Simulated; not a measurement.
# Band gap of rutile MgF2: levels of theory against measurement

Reference value: 12.4 eV (measured, temperature not stated, not corrected to a static lattice; as tabulated in Aguado et al. (1999), arXiv:cond-mat/9901145).

### Question
Which of these levels comes closest to the reference?
A) PBE
B) PBEsol-D3(BJ)
C) G0W0@PBE
D) PBE-D4

### Answer
C, G0W0@PBE

| level (code) | value (eV) | cell (Å³/atom) | difference (eV) |
|---|---|---|---|
| PBE | 7.15 (direct) | 10.86 | -5.25 |
| PBE-D4 | 6.95 (direct) | 11.18 | -5.45 |
| PBEsol-D3(BJ) | 7.01 (direct) | 10.79 | -5.39 |
| G0W0@PBE | 11.99 (direct) | 10.86 | -0.41 |

Of the ranked levels G0W0@PBE (-0.41 eV) comes nearest. Farthest off among them: PBE-D4 (-5.45 eV).

Semilocal Kohn–Sham gaps run low as a rule, and all computed gaps are for a static lattice, while measured ones hold electron–phonon shifts unless said otherwise.  Values are at the measured cell for PBE and G0W0@PBE (with slightly different fluorine positions, not fully relaxed for PBE); PBE-D4 at the level's own relaxed cell; PBEsol-D3(BJ) at the level's own relaxed cell. The program's density-functional and Hartree–Fock values are scalar-relativistic unless marked +SOC, with PAW data made under PBE.

Differences are worked out from the printed values.
